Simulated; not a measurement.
# PNH2 (triplet): wB97M-V, B2PLYP, RPA-PBE over vertical spin and charge gaps and displaced geometries, cc-pVDZ

Aim: run PNH2 (triplet) with these functionals over vertical spin and charge gaps and displaced geometries, and hold them against the top wave-function level at the same points.

The runs use an electronic-structure code, Gaussian basis; cc-pVDZ, all electrons in the functionals, frozen cores in the correlation of double hybrids and RPA.

Plan: wB97M-V, B2PLYP, RPA-PBE, at charge 0, triplet; charge 0, singlet; charge 0, quintet; charge 1, doublet; charge 1, quartet; displaced geometry v1; displaced geometry v2.

25 further runs of the same task are left out: 1 for a mislabelled method, 8 that didn't finish, 16 set aside as unsound or not needed.

## 1. The geometry

The geometry is a PBE0/def2-TZVP stationary point (not a proven minimum).

4 atoms, charge 0, spin multiplicity 3.

Atoms are counted from 1 here; the program's logs count them from 0.

Bond lengths: N1–P2 1.682 Å, N1–H3 1.006 Å, N1–H4 1.006 Å. Angles: P2–N1–H3 122.7°, P2–N1–H4 122.7°, H3–N1–H4 114.7°.

No dispersion term is added; wB97M-V holds VV10 nonlocal correlation.

The geometry shown and the zero of energy belong to the point charge 0, triplet. The yardstick, UCCSDT(Q), and other wave-function levels (R restricted, U unrestricted, valence and pair active spaces) come from earlier runs.

## 2. wB97M-V, charge 0, triplet

Input file in.yaml:

```yaml
crystal:
  periodic: [false, false, false]
  atoms:
    - {symbol: N, position_ang: [0.000000, 0.000000, 1.085170]}
    - {symbol: P, position_ang: [0.000000, 0.000000, -0.596692]}
    - {symbol: H, position_ang: [0.000000, 0.847233, 1.628141]}
    - {symbol: H, position_ang: [0.000000, -0.847233, 1.628141]}
basis:
  gaussian: {orbitals: cc-pVDZ}
magnetization: {spin_polarized: true, initial_magnetization: 2}
hamiltonian: {xc: {name: wB97M-V}}
output: {forces: true, orbitals: {seedname: orbitals}}
```

On the command line:

```sh
> dft run in.yaml --threads 1 --pin off --events-out ev --progress --plain --max-ram 2393MiB
```

Log (excerpt; [...] marks lines left out):

```text
Functional definition: wB97M-V
  name "wB97M-V"
  cite "Mardirossian & Head-Gordon, J. Chem. Phys. 144, 214110 (2016) doi:10.1063/1.4952647"
  cite "Becke, J. Chem. Phys. 107, 8554 (1997) doi:10.1063/1.475007"
  cite "Vydrov & Van Voorhis, J. Chem. Phys. 133, 244103 (2010) doi:10.1063/1.3521275"
  # Of w^i u^j: cxij and so on, Table III.
[...]
  gx(w, u) = 1 - cx + cx01*u + cx10*w
  gss(w, u) = css00 + css04*u^4 + css10*w + css20*w^2 + css43*w^4*u^3
  gos(w, u) = cos00 + cos10*w + (cos20 + cos21*u)*w^2 + (cos60 + cos61*u)*w^6
[...]
      + integral(e_c_pw_mod_opposite_spin*gos(b97_w_opposite, b97_u_opposite)) + vv10(b, c)
414 factors; integrals over basis functions are off by at most 1.4e-3 eV
122 factors; integrals over basis functions are off by at most 3.8e-6 eV
[...]
mean field -10808.38076594 eV, -397.2006669647 hartree, gradient 8.1e-5 eV, S^2 2.002493; 0 other end points of the search recorded, 0 dependent functions left out
[...]
reference -10808.38079257 eV, -397.2006679432 hartree; 13, 11 occupied and 29, 31 virtual orbitals, 414 factors
Total energy: -10808.38079257 eV, -397.2006679432 hartree
Atom 0 at     0.000000     0.000000     1.085170 Å, force     0.000000    -0.000000     0.295301 eV/Å
Atom 1 at     0.000000     0.000000    -0.596692 Å, force     0.000000     0.000000    -0.783562 eV/Å
Atom 2 at     0.000000     0.847233     1.628141 Å, force     0.000000     0.297258     0.244130 eV/Å
Atom 3 at     0.000000    -0.847233     1.628141 Å, force    -0.000000    -0.297258     0.244130 eV/Å
Dipole moment:    -0.000000     0.000000     0.432308 e Å
```

It took 2.2 s on 1 thread of Intel Xeon 6975P-C, shared host.

From the report: ⟨S²⟩ of the determinant 2.002 (pure triplet: 2.00).

## 3. wB97M-V, charge 0, singlet

in.yaml, as its differences from that of step 2:

```diff
@@ -9,3 +9,3 @@
   gaussian: {orbitals: cc-pVDZ}
-magnetization: {spin_polarized: true, initial_magnetization: 2}
+magnetization: {spin_polarized: true, initial_magnetization: 0}
 hamiltonian: {xc: {name: wB97M-V}}
```

Launched as before.

Log (excerpt; [...] marks lines left out):

```text
Functional definition: wB97M-V
  name "wB97M-V"
  cite "Mardirossian & Head-Gordon, J. Chem. Phys. 144, 214110 (2016) doi:10.1063/1.4952647"
  cite "Becke, J. Chem. Phys. 107, 8554 (1997) doi:10.1063/1.475007"
  cite "Vydrov & Van Voorhis, J. Chem. Phys. 133, 244103 (2010) doi:10.1063/1.3521275"
  # Of w^i u^j: cxij and so on, Table III.
[...]
  gx(w, u) = 1 - cx + cx01*u + cx10*w
  gss(w, u) = css00 + css04*u^4 + css10*w + css20*w^2 + css43*w^4*u^3
  gos(w, u) = cos00 + cos10*w + (cos20 + cos21*u)*w^2 + (cos60 + cos61*u)*w^6
[...]
      + integral(e_c_pw_mod_opposite_spin*gos(b97_w_opposite, b97_u_opposite)) + vv10(b, c)
414 factors; integrals over basis functions are off by at most 1.4e-3 eV
122 factors; integrals over basis functions are off by at most 3.8e-6 eV
[...]
mean field -10808.50664890 eV, -397.2052930780 hartree, gradient 2.0e-6 eV, S^2 0.298608; 5 other end points of the search recorded, 0 dependent functions left out
[...]
reference -10808.50667624 eV, -397.2052940829 hartree; 12, 12 occupied and 30, 30 virtual orbitals, 414 factors
Total energy: -10808.50667624 eV, -397.2052940829 hartree
Atom 0 at     0.000000     0.000000     1.085170 Å, force     0.000000     0.000000    -1.490532 eV/Å
Atom 1 at     0.000000     0.000000    -0.596692 Å, force     0.000000     0.000000     0.777303 eV/Å
Atom 2 at     0.000000     0.847233     1.628141 Å, force     0.000000     0.393989     0.356615 eV/Å
Atom 3 at     0.000000    -0.847233     1.628141 Å, force    -0.000000    -0.393989     0.356615 eV/Å
Dipole moment:    -0.000000     0.000000     0.508831 e Å
```

Run time: 7.5 s. Hardware: 1 thread of Intel Xeon 6975P-C, shared host.

From the report: ⟨S²⟩ of the determinant 0.299 (pure singlet: 0.00).

From charge 0, triplet: -0.126 eV.

## 4. wB97M-V, charge 0, quintet

in.yaml, as its differences from that of step 3:

```diff
@@ -9,3 +9,3 @@
   gaussian: {orbitals: cc-pVDZ}
-magnetization: {spin_polarized: true, initial_magnetization: 0}
+magnetization: {spin_polarized: true, initial_magnetization: 4}
 hamiltonian: {xc: {name: wB97M-V}}
```

The command is unchanged.

Log (excerpt; [...] marks lines left out):

```text
Functional definition: wB97M-V
  name "wB97M-V"
  cite "Mardirossian & Head-Gordon, J. Chem. Phys. 144, 214110 (2016) doi:10.1063/1.4952647"
  cite "Becke, J. Chem. Phys. 107, 8554 (1997) doi:10.1063/1.475007"
  cite "Vydrov & Van Voorhis, J. Chem. Phys. 133, 244103 (2010) doi:10.1063/1.3521275"
  # Of w^i u^j: cxij and so on, Table III.
[...]
  gx(w, u) = 1 - cx + cx01*u + cx10*w
  gss(w, u) = css00 + css04*u^4 + css10*w + css20*w^2 + css43*w^4*u^3
  gos(w, u) = cos00 + cos10*w + (cos20 + cos21*u)*w^2 + (cos60 + cos61*u)*w^6
[...]
      + integral(e_c_pw_mod_opposite_spin*gos(b97_w_opposite, b97_u_opposite)) + vv10(b, c)
414 factors; integrals over basis functions are off by at most 1.4e-3 eV
122 factors; integrals over basis functions are off by at most 3.8e-6 eV
[...]
mean field -10801.23696818 eV, -396.9381372393 hartree, gradient 4.1e-5 eV, S^2 6.001751; 1 other end points of the search recorded, 0 dependent functions left out
[...]
reference -10801.23699521 eV, -396.9381382325 hartree; 14, 10 occupied and 28, 32 virtual orbitals, 414 factors
Total energy: -10801.23699521 eV, -396.9381382325 hartree
Atom 0 at     0.000000     0.000000     1.085170 Å, force    -0.000000    -0.000000     4.518103 eV/Å
Atom 1 at     0.000000     0.000000    -0.596692 Å, force     0.000000     0.000000    -8.503315 eV/Å
Atom 2 at     0.000000     0.847233     1.628141 Å, force     0.000000     2.846908     1.992606 eV/Å
Atom 3 at     0.000000    -0.847233     1.628141 Å, force    -0.000000    -2.846908     1.992606 eV/Å
Dipole moment:    -0.000000     0.000000     0.310034 e Å
```

Run time: 2.7 s. Hardware: 1 thread of Intel Xeon 6975P-C, shared host.

From the report: ⟨S²⟩ of the determinant 6.002 (pure quintet: 6.00).

From charge 0, triplet: +7.144 eV.

## 5. wB97M-V, charge 1, doublet

in.yaml, as its differences from that of step 4:

```diff
@@ -9,3 +9,4 @@
   gaussian: {orbitals: cc-pVDZ}
-magnetization: {spin_polarized: true, initial_magnetization: 4}
+total_charge: 1
+magnetization: {spin_polarized: true, initial_magnetization: 1}
 hamiltonian: {xc: {name: wB97M-V}}
```

Launched as before.

Log (excerpt; [...] marks lines left out):

```text
Functional definition: wB97M-V
  name "wB97M-V"
  cite "Mardirossian & Head-Gordon, J. Chem. Phys. 144, 214110 (2016) doi:10.1063/1.4952647"
  cite "Becke, J. Chem. Phys. 107, 8554 (1997) doi:10.1063/1.475007"
  cite "Vydrov & Van Voorhis, J. Chem. Phys. 133, 244103 (2010) doi:10.1063/1.3521275"
  # Of w^i u^j: cxij and so on, Table III.
[...]
  gx(w, u) = 1 - cx + cx01*u + cx10*w
  gss(w, u) = css00 + css04*u^4 + css10*w + css20*w^2 + css43*w^4*u^3
  gos(w, u) = cos00 + cos10*w + (cos20 + cos21*u)*w^2 + (cos60 + cos61*u)*w^6
[...]
      + integral(e_c_pw_mod_opposite_spin*gos(b97_w_opposite, b97_u_opposite)) + vv10(b, c)
414 factors; integrals over basis functions are off by at most 1.4e-3 eV
122 factors; integrals over basis functions are off by at most 3.8e-6 eV
[...]
mean field -10801.06571935 eV, -396.9318439609 hartree, gradient 7.2e-5 eV, S^2 0.758999; 1 other end points of the search recorded, 0 dependent functions left out
[...]
reference -10801.06574633 eV, -396.9318449523 hartree; 12, 11 occupied and 30, 31 virtual orbitals, 414 factors
Total energy: -10801.06574633 eV, -396.9318449523 hartree
Atom 0 at     0.000000     0.000000     1.085170 Å, force    -0.000000    -0.000000    -3.710490 eV/Å
Atom 1 at     0.000000     0.000000    -0.596692 Å, force     0.000000     0.000000     2.668719 eV/Å
Atom 2 at     0.000000     0.847233     1.628141 Å, force     0.000000     0.848257     0.520885 eV/Å
Atom 3 at     0.000000    -0.847233     1.628141 Å, force    -0.000000    -0.848257     0.520885 eV/Å
Dipole moment:    -0.000000     0.000000     0.227037 e Å
```

Run time: 2.4 s. Hardware: 1 thread of Intel Xeon 6975P-C, shared host.

From the report: ⟨S²⟩ of the determinant 0.759 (pure doublet: 0.75).

From charge 0, triplet: +7.315 eV.

## 6. wB97M-V, charge 1, quartet

in.yaml, as its differences from that of step 5:

```diff
@@ -10,4 +10,4 @@
 total_charge: 1
-magnetization: {spin_polarized: true, initial_magnetization: 1}
+magnetization: {spin_polarized: true, initial_magnetization: 3}
 hamiltonian: {xc: {name: wB97M-V}}
-output: {forces: true, orbitals: {seedname: orbitals}}
+output: {orbitals: {seedname: orbitals}}
```

The command is unchanged.

Log (excerpt; [...] marks lines left out):

```text
Functional definition: wB97M-V
  name "wB97M-V"
  cite "Mardirossian & Head-Gordon, J. Chem. Phys. 144, 214110 (2016) doi:10.1063/1.4952647"
  cite "Becke, J. Chem. Phys. 107, 8554 (1997) doi:10.1063/1.475007"
  cite "Vydrov & Van Voorhis, J. Chem. Phys. 133, 244103 (2010) doi:10.1063/1.3521275"
  # Of w^i u^j: cxij and so on, Table III.
[...]
  gx(w, u) = 1 - cx + cx01*u + cx10*w
  gss(w, u) = css00 + css04*u^4 + css10*w + css20*w^2 + css43*w^4*u^3
  gos(w, u) = cos00 + cos10*w + (cos20 + cos21*u)*w^2 + (cos60 + cos61*u)*w^6
[...]
      + integral(e_c_pw_mod_opposite_spin*gos(b97_w_opposite, b97_u_opposite)) + vv10(b, c)
414 factors; integrals over basis functions are off by at most 1.4e-3 eV
122 factors; integrals over basis functions are off by at most 3.8e-6 eV
[...]
mean field -10797.47133814 eV, -396.7997528878 hartree, gradient 1.3e-5 eV, S^2 3.755816; 3 other end points of the search recorded, 0 dependent functions left out
reference -10797.47136406 eV, -396.7997538403 hartree; 13, 10 occupied and 29, 32 virtual orbitals, 414 factors
Total energy: -10797.47136406 eV, -396.7997538403 hartree
```

Wall time 4.4 s (1 thread of Intel Xeon 6975P-C, shared host).

From the report: ⟨S²⟩ of the determinant 3.756 (pure quartet: 3.75).

From charge 0, triplet: +10.909 eV.

## 7. wB97M-V, displaced geometry v1

Input file in.yaml:

```yaml
crystal:
  periodic: [false, false, false]
  atoms:
    - {symbol: N, position_ang: [0.000732, 0.010135, 1.094188]}
    - {symbol: P, position_ang: [-0.000101, -0.006008, -0.598827]}
    - {symbol: H, position_ang: [0.047863, 0.900535, 1.583393]}
    - {symbol: H, position_ang: [-0.054914, -0.856745, 1.613195]}
basis:
  gaussian: {orbitals: cc-pVDZ}
magnetization: {spin_polarized: true, initial_magnetization: 2}
hamiltonian: {xc: {name: wB97M-V}}
output: {forces: true, orbitals: {seedname: orbitals}}
```

Same command.

Log (excerpt; [...] marks lines left out):

```text
Functional definition: wB97M-V
  name "wB97M-V"
  cite "Mardirossian & Head-Gordon, J. Chem. Phys. 144, 214110 (2016) doi:10.1063/1.4952647"
  cite "Becke, J. Chem. Phys. 107, 8554 (1997) doi:10.1063/1.475007"
  cite "Vydrov & Van Voorhis, J. Chem. Phys. 133, 244103 (2010) doi:10.1063/1.3521275"
  # Of w^i u^j: cxij and so on, Table III.
[...]
  gx(w, u) = 1 - cx + cx01*u + cx10*w
  gss(w, u) = css00 + css04*u^4 + css10*w + css20*w^2 + css43*w^4*u^3
  gos(w, u) = cos00 + cos10*w + (cos20 + cos21*u)*w^2 + (cos60 + cos61*u)*w^6
[...]
      + integral(e_c_pw_mod_opposite_spin*gos(b97_w_opposite, b97_u_opposite)) + vv10(b, c)
414 factors; integrals over basis functions are off by at most 1.4e-3 eV
122 factors; integrals over basis functions are off by at most 4.0e-6 eV
[...]
mean field -10808.36616460 eV, -397.2001303754 hartree, gradient 7.7e-5 eV, S^2 2.002522; 0 other end points of the search recorded, 0 dependent functions left out
[...]
reference -10808.36619124 eV, -397.2001313544 hartree; 13, 11 occupied and 29, 31 virtual orbitals, 414 factors
Total energy: -10808.36619124 eV, -397.2001313544 hartree
Atom 0 at     0.000732     0.010135     1.094188 Å, force     0.020794     0.224803    -0.148194 eV/Å
Atom 1 at    -0.000101    -0.006008    -0.598827 Å, force    -0.001678    -0.025023    -0.527492 eV/Å
Atom 2 at     0.047863     0.900535     1.583393 Å, force    -0.024801    -0.370923     0.299868 eV/Å
Atom 3 at    -0.054914    -0.856745     1.613195 Å, force     0.005685     0.171143     0.375818 eV/Å
Dipole moment:    -0.002829     0.006138     0.418102 e Å
```

Run time: 2.2 s. Hardware: 1 thread of Intel Xeon 6975P-C, shared host.

From the report: ⟨S²⟩ of the determinant 2.003 (pure triplet: 2.00).

From charge 0, triplet: +0.015 eV.

## 8. wB97M-V, displaced geometry v2

Input file in.yaml:

```yaml
crystal:
  periodic: [false, false, false]
  atoms:
    - {symbol: N, position_ang: [0.110666, -0.003302, 1.076992]}
    - {symbol: P, position_ang: [-0.054208, 0.005072, -0.593276]}
    - {symbol: H, position_ang: [0.022413, 0.819881, 1.623377]}
    - {symbol: H, position_ang: [0.105521, -0.929854, 1.641591]}
basis:
  gaussian: {orbitals: cc-pVDZ}
magnetization: {spin_polarized: true, initial_magnetization: 2}
hamiltonian: {xc: {name: wB97M-V}}
output: {orbitals: {seedname: orbitals}}
```

The command is unchanged.

Log (excerpt; [...] marks lines left out):

```text
Functional definition: wB97M-V
  name "wB97M-V"
  cite "Mardirossian & Head-Gordon, J. Chem. Phys. 144, 214110 (2016) doi:10.1063/1.4952647"
  cite "Becke, J. Chem. Phys. 107, 8554 (1997) doi:10.1063/1.475007"
  cite "Vydrov & Van Voorhis, J. Chem. Phys. 133, 244103 (2010) doi:10.1063/1.3521275"
  # Of w^i u^j: cxij and so on, Table III.
[...]
  gx(w, u) = 1 - cx + cx01*u + cx10*w
  gss(w, u) = css00 + css04*u^4 + css10*w + css20*w^2 + css43*w^4*u^3
  gos(w, u) = cos00 + cos10*w + (cos20 + cos21*u)*w^2 + (cos60 + cos61*u)*w^6
[...]
      + integral(e_c_pw_mod_opposite_spin*gos(b97_w_opposite, b97_u_opposite)) + vv10(b, c)
415 factors; integrals over basis functions are off by at most 1.4e-3 eV
122 factors; integrals over basis functions are off by at most 4.3e-6 eV
[...]
mean field -10808.27352948 eV, -397.1967260976 hartree, gradient 1.5e-5 eV, S^2 2.002494; 0 other end points of the search recorded, 0 dependent functions left out
reference -10808.27355633 eV, -397.1967270840 hartree; 13, 11 occupied and 29, 31 virtual orbitals, 415 factors
Total energy: -10808.27355633 eV, -397.1967270840 hartree
```

Run time: 1.9 s. Hardware: 1 thread of Intel Xeon 6975P-C, shared host.

From the report: ⟨S²⟩ of the determinant 2.002 (pure triplet: 2.00).

From charge 0, triplet: +0.107 eV.

## 9. B2PLYP, charge 0, triplet

Input file in.yaml:

```yaml
crystal:
  periodic: [false, false, false]
  atoms:
    - {symbol: N, position_ang: [0.000000, 0.000000, 1.085170]}
    - {symbol: P, position_ang: [0.000000, 0.000000, -0.596692]}
    - {symbol: H, position_ang: [0.000000, 0.847233, 1.628141]}
    - {symbol: H, position_ang: [0.000000, -0.847233, 1.628141]}
basis:
  gaussian: {orbitals: cc-pVDZ}
magnetization: {spin_polarized: true, initial_magnetization: 2}
hamiltonian: {xc: {name: B2PLYP}}
correlation: {electrons: outside_noble_gas}
```

Same command.

Log (excerpt; [...] marks lines left out):

```text
Functional definition: B2PLYP
  name "B2PLYP"
  cite "Grimme, J. Chem. Phys. 124, 034108 (2006) doi:10.1063/1.2148954"
  cite "Becke, Phys. Rev. A 38, 3098 (1988) doi:10.1103/PhysRevA.38.3098"
  cite "Lee, Yang & Parr, Phys. Rev. B 37, 785 (1988) doi:10.1103/PhysRevB.37.785"
[...]
414 factors; integrals over basis functions are off by at most 1.4e-3 eV
[...]
mean field -10802.27625560 eV, -396.9763303474 hartree, gradient 1.5e-6 eV, S^2 2.010833; 0 other end points of the search recorded, 0 dependent functions left out
6 core orbitals not correlated: weight in the atoms' cores, before any rotation towards them, 1.000 or more for the frozen orbitals, at most 0.000 for the correlated occupied ones
reference -10802.27637413 eV, -396.9763347034 hartree; 7, 5 occupied and 29, 31 virtual orbitals, 414 factors
second order -8.44812202 eV of doubles, -0.00000000 eV of singles
Total energy: -10804.55736708 eV, -397.0601596481 hartree
```

Run time: 0.57 s. Hardware: 1 thread of Intel Xeon 6975P-C, shared host.

From the report: ⟨S²⟩ of the determinant 2.011 (pure triplet: 2.00).

## 10. B2PLYP, charge 0, singlet

in.yaml, as its differences from that of step 9:

```diff
@@ -9,3 +9,3 @@
   gaussian: {orbitals: cc-pVDZ}
-magnetization: {spin_polarized: true, initial_magnetization: 2}
+magnetization: {spin_polarized: true, initial_magnetization: 0}
 hamiltonian: {xc: {name: B2PLYP}}
```

Launched as before.

Log (excerpt; [...] marks lines left out):

```text
Functional definition: B2PLYP
  name "B2PLYP"
  cite "Grimme, J. Chem. Phys. 124, 034108 (2006) doi:10.1063/1.2148954"
  cite "Becke, Phys. Rev. A 38, 3098 (1988) doi:10.1103/PhysRevA.38.3098"
  cite "Lee, Yang & Parr, Phys. Rev. B 37, 785 (1988) doi:10.1103/PhysRevB.37.785"
[...]
414 factors; integrals over basis functions are off by at most 1.4e-3 eV
[...]
mean field -10802.21114349 eV, -396.9739375216 hartree, gradient 2.7e-6 eV, S^2 0.736122; 5 other end points of the search recorded, 0 dependent functions left out
6 core orbitals not correlated: weight in the atoms' cores, before any rotation towards them, 1.000 or more for the frozen orbitals, at most 0.000 for the correlated occupied ones
reference -10802.21125832 eV, -396.9739417415 hartree; 6, 6 occupied and 30, 30 virtual orbitals, 414 factors
second order -8.75085952 eV of doubles, -0.00000000 eV of singles
Total energy: -10804.57399039 eV, -397.0607705436 hartree
```

It took 1.4 s on 1 thread of Intel Xeon 6975P-C, shared host.

From the report: ⟨S²⟩ of the determinant 0.736 (pure singlet: 0.00). The determinant is far from a pure spin state, so its energy mixes those of several spin states (harmless only where they are near-degenerate, as at dissociation).

From charge 0, triplet: -0.017 eV.

## 11. B2PLYP, charge 0, quintet

in.yaml, as its differences from that of step 10:

```diff
@@ -9,3 +9,3 @@
   gaussian: {orbitals: cc-pVDZ}
-magnetization: {spin_polarized: true, initial_magnetization: 0}
+magnetization: {spin_polarized: true, initial_magnetization: 4}
 hamiltonian: {xc: {name: B2PLYP}}
```

Launched as before.

Log (excerpt; [...] marks lines left out):

```text
Functional definition: B2PLYP
  name "B2PLYP"
  cite "Grimme, J. Chem. Phys. 124, 034108 (2006) doi:10.1063/1.2148954"
  cite "Becke, Phys. Rev. A 38, 3098 (1988) doi:10.1103/PhysRevA.38.3098"
  cite "Lee, Yang & Parr, Phys. Rev. B 37, 785 (1988) doi:10.1103/PhysRevB.37.785"
[...]
414 factors; integrals over basis functions are off by at most 1.4e-3 eV
[...]
mean field -10795.64473890 eV, -396.7326266039 hartree, gradient 2.2e-6 eV, S^2 6.005504; 0 other end points of the search recorded, 0 dependent functions left out
6 core orbitals not correlated: weight in the atoms' cores, before any rotation towards them, 1.000 or more for the frozen orbitals, at most 0.000 for the correlated occupied ones
reference -10795.64486941 eV, -396.7326313997 hartree; 8, 4 occupied and 28, 32 virtual orbitals, 414 factors
second order -7.41254679 eV of doubles, -0.00000000 eV of singles
Total energy: -10797.64625704 eV, -396.8061810387 hartree
```

Wall time 0.63 s (1 thread of Intel Xeon 6975P-C, shared host).

From the report: ⟨S²⟩ of the determinant 6.006 (pure quintet: 6.00).

From charge 0, triplet: +6.911 eV.

## 12. B2PLYP, charge 1, doublet

in.yaml, as its differences from that of step 11:

```diff
@@ -9,3 +9,4 @@
   gaussian: {orbitals: cc-pVDZ}
-magnetization: {spin_polarized: true, initial_magnetization: 4}
+total_charge: 1
+magnetization: {spin_polarized: true, initial_magnetization: 1}
 hamiltonian: {xc: {name: B2PLYP}}
```

Launched as before.

Log (excerpt; [...] marks lines left out):

```text
Functional definition: B2PLYP
  name "B2PLYP"
  cite "Grimme, J. Chem. Phys. 124, 034108 (2006) doi:10.1063/1.2148954"
  cite "Becke, Phys. Rev. A 38, 3098 (1988) doi:10.1103/PhysRevA.38.3098"
  cite "Lee, Yang & Parr, Phys. Rev. B 37, 785 (1988) doi:10.1103/PhysRevB.37.785"
[...]
414 factors; integrals over basis functions are off by at most 1.4e-3 eV
[...]
mean field -10794.90769517 eV, -396.7055407462 hartree, gradient 2.8e-6 eV, S^2 0.780001; 6 other end points of the search recorded, 0 dependent functions left out
6 core orbitals not correlated: weight in the atoms' cores, before any rotation towards them, 1.000 or more for the frozen orbitals, at most 0.000 for the correlated occupied ones
reference -10794.90780030 eV, -396.7055446097 hartree; 6, 5 occupied and 30, 31 virtual orbitals, 414 factors
second order -8.80448158 eV of doubles, -0.00000000 eV of singles
Total energy: -10797.28501033 eV, -396.7929054668 hartree
```

Run time: 1.2 s. Hardware: 1 thread of Intel Xeon 6975P-C, shared host.

From the report: ⟨S²⟩ of the determinant 0.780 (pure doublet: 0.75).

From charge 0, triplet: +7.272 eV.

(Part 1 of 2 ends here.)
